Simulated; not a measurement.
According to LDA (plane waves, PAW), BaSnO3 in the cubic perovskite structure (Pm-3m) relaxes to a = 4.083 Å. Ba has 12 nearest neighbours from 2.89 Å (cuboctahedral); Sn has 6 nearest neighbours from 2.04 Å (octahedral). Against the elements it lies at -2.39 eV/atom, with no fitted shifts.

It is gapped at this level: 1.14 eV (indirect). The valence maximum lies at R and the conduction minimum at Γ. Electrons at the band edge weigh 0.18 mₑ (isotropic).

The bulk modulus is 166 GPa. The relaxed-ion elastic constants in GPa are C11 = 312, C12 = 93.6, C44 = 100. The elastic constants imply a Debye temperature near 517 K. Perturbation theory gives ε∞ = 4.79. Letting the ions move raises it to ε0 = 21.0. Born charges are Ba +2.78, Sn +4.42, O -2.40 e. The phonon dispersion is stable (no imaginary branch). Without the LO–TO term the highest mode at Γ lies at 639 cm⁻¹.

Measured, for comparison: gap (eV) 2.95 [indirect, from the absorption edge of a single crystal; temperature not stated; as given in Hyung Joon Kim, Useong Kim, Tai Hoon Kim et al., Physical Review B (2012), arXiv:1207.0764] against 1.14 (no spin–orbit coupling); a (Å) 4.116 [temperature not stated; as given in Woong-Jhae Lee, Hyung Joon Kim, Jeonghun Kang et al., Annual Review of Materials Research (2017), arXiv:1707.09778] against 4.083; ε∞ 3.30 [temperature not stated; as given in Jiangang He, Cesare Franchini, Journal of Physics Condensed Matter (2017), arXiv:1706.08159] against 4.79. The calculation is for a static lattice.

The LDA relaxation kept the symmetry of its start. The references are the lowest solids computed at this level, not always the standard phases (solids in place of the gases). Scalar-relativistic: spin–orbit coupling is off unless named, which matters more the heavier the elements.

Potentials: the later of the program's two PAW sets.
